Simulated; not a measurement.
# [B(CN)H3]- (CH₃BN−): a short trajectory

Aim: follow [B(CN)H3]- (CH₃BN−) for 15 steps at constant energy (1500 K) and see how far bonds stretch and how energy moves between motion and potential.

Program: an electronic-structure code, Gaussian basis. Level of theory: revPBE/def2-SVP. These are calculated values, not measurements.

## Step 1: The relaxed structure

An earlier r2SCAN-D4 in a triple-zeta def2 set relaxation fixed the geometry.

6 atoms, charge -1, spin multiplicity 1.

Atoms are counted from 1 here; the program's logs count them from 0.

Bond lengths: B1–C2 1.577 Å, B1–H4 1.226 Å, B1–H5 1.226 Å, B1–H6 1.226 Å, C2–N3 1.164 Å. Angles: C2–B1–H4 109.0°, C2–B1–H5 109.0°, C2–B1–H6 109.0°, H4–B1–H5 109.9°, H4–B1–H6 109.9°, H5–B1–H6 109.9°, B1–C2–N3 180.0°.

## Step 2: The run

in.yaml reads:

```yaml
crystal:
  periodic: [false, false, false]
  atoms:
    - {symbol: B, position_ang: [-0.007822, -0.000813, -0.520060]}
    - {symbol: C, position_ang: [0.015749, 0.001691, 1.056493]}
    - {symbol: N, position_ang: [0.033308, 0.003494, 2.220468]}
    - {symbol: H, position_ang: [1.144934, 0.004097, -0.936184]}
    - {symbol: H, position_ang: [-0.597924, 0.999315, -0.911918]}
    - {symbol: H, position_ang: [-0.588254, -1.007794, -0.908800]}
basis:
  gaussian: {orbitals: def2-SVP}
total_charge: -1
magnetization: {spin_polarized: true, initial_magnetization: 0}
hamiltonian: {xc: {name: revPBE}}
md: {timestep: 0.5 fs, n_steps: 15, ensemble: nve, temperature: 1500, initial_velocities: maxwell_boltzmann, seed: 688}
scf: {omitted_lower_state_checks: [starts]}
```

Run with:

```sh
$ dft run in.yaml --threads 4 --pin off --events-out ev --progress --plain --max-ram 3916MiB
```

Standard output, shortened:

```text
Functional definition: revPBE
  name "revPBE"
  cite "Zhang & Yang, Phys. Rev. Lett. 80, 890 (1998) doi:10.1103/PhysRevLett.80.890"
  cite "Perdew, Burke & Ernzerhof, Phys. Rev. Lett. 77, 3865 (1996) doi:10.1103/PhysRevLett.77.3865"
[...]
658 factors; their error is unknown
[...]
mean field -3249.75937755 eV, -119.4264543591 hartree, gradient 5.5e-5 eV, S^2 0.000000; 0 other end points of the search recorded, 0 dependent functions left out
[...]
reference -3249.75941325 eV, -119.4264556709 hartree; 11, 11 occupied and 46, 46 virtual orbitals, 658 factors
md step     0: t =     0.00 fs  T =  1500.0 K  F+E_penalty+E_count = -3249.75937755 eV  E_kin = 0.775560 eV  conserved = -3248.98381756 eV  (25 SCF iters)
[...]
md step     4: t =     2.00 fs  T =   958.2 K  F+E_penalty+E_count = -3249.47579687 eV  E_kin = 0.495427 eV  conserved = -3248.98036997 eV  (29 SCF iters)
[...]
md step     8: t =     4.00 fs  T =   788.6 K  F+E_penalty+E_count = -3249.38829599 eV  E_kin = 0.407741 eV  conserved = -3248.98055452 eV  (30 SCF iters)
[...]
md step    12: t =     6.00 fs  T =   997.0 K  F+E_penalty+E_count = -3249.49825363 eV  E_kin = 0.515472 eV  conserved = -3248.98278146 eV  (31 SCF iters)
[...]
md step    14: t =     7.00 fs  T =   901.4 K  F+E_penalty+E_count = -3249.44834656 eV  E_kin = 0.466061 eV  conserved = -3248.98228509 eV  (31 SCF iters)
[...]
md step    15: t =     7.50 fs  T =   802.7 K  F+E_penalty+E_count = -3249.39685369 eV  E_kin = 0.415004 eV  conserved = -3248.98184951 eV  (15 SCF iters)
Total energy: -3249.39689008 eV, -119.4131331903 hartree
Atom 0 at    -0.003456    -0.045217    -0.597908 Å, force    -0.540405     0.963878     0.780492 eV/Å
Atom 1 at     0.053613     0.057859     1.065727 Å, force    -0.398734    -1.638966     2.542658 eV/Å
Atom 2 at     0.011997    -0.014214     2.283369 Å, force     0.234548     0.581473    -3.475274 eV/Å
Atom 3 at     1.211242     0.008269    -0.999830 Å, force    -0.726386     0.110858    -0.096949 eV/Å
Atom 4 at    -0.736075     1.017360    -0.748988 Å, force     0.739214    -0.324040    -0.569377 eV/Å
Atom 5 at    -0.718263    -0.977015    -1.157313 Å, force     0.691763     0.306797     0.818450 eV/Å
Dipole moment:     0.029553     0.002667     0.284129 e Å
Checks for a lower state left out: starts
```

It took 7.5 s on 4 threads of Arm Neoverse V1, shared host.

## Step 3: The trajectory

Step by step, with energies from the first frame:

```csv
time (fs),T (K),potential (meV),conserved (meV),B1–H6 (Å)
0.0,1500,0.0,0.00,1.226
0.5,1421,41.4,0.45,1.213
1.0,1285,112.2,1.30,1.202
1.5,1120,198.7,2.39,1.194
2.0,958,283.6,3.45,1.189
2.5,830,350.4,4.17,1.188
3.0,758,387.9,4.37,1.191
3.5,748,392.9,4.01,1.197
4.0,789,371.1,3.26,1.206
4.5,859,334.1,2.39,1.218
5.0,931,295.9,1.63,1.232
5.5,982,268.9,1.17,1.246
6.0,997,261.1,1.04,1.261
6.5,969,275.7,1.19,1.276
7.0,901,311.0,1.53,1.289
7.5,803,362.5,1.97,1.301
```

Positions (Å) and forces (eV/Å) at 7.5 fs:

```xyz
6

B    -0.003   -0.045   -0.598   -0.540    0.964    0.780
C     0.054    0.058    1.066   -0.399   -1.639    2.543
N     0.012   -0.014    2.283    0.235    0.581   -3.475
H     1.211    0.008   -1.000   -0.726    0.111   -0.097
H    -0.736    1.017   -0.749    0.739   -0.324   -0.569
H    -0.718   -0.977   -1.157    0.692    0.307    0.818
```

## Step 4: Results

```
                              quantity                          value
                                length             15 steps of 0.5 fs
     temperature, first and last frame                    1500, 803 K
              temperature, second half  mean 904 K, from 789 to 997 K
                swing of the potential                        393 meV
largest change of the conserved energy                       4.37 meV
                        range of B1–H6               1.188 to 1.301 Å
```

What this shows: The temperature starts at 1500 K and ranges from 748 to 1500 K; in so small a system it swings widely. The conserved energy moves by 4.37 meV, 1.1 % of the potential's swing, so the step is short enough for this stretch. B1–H6 swings most, by 0.11 Å; no bond breaks. A run of 8 fs gives no averages.
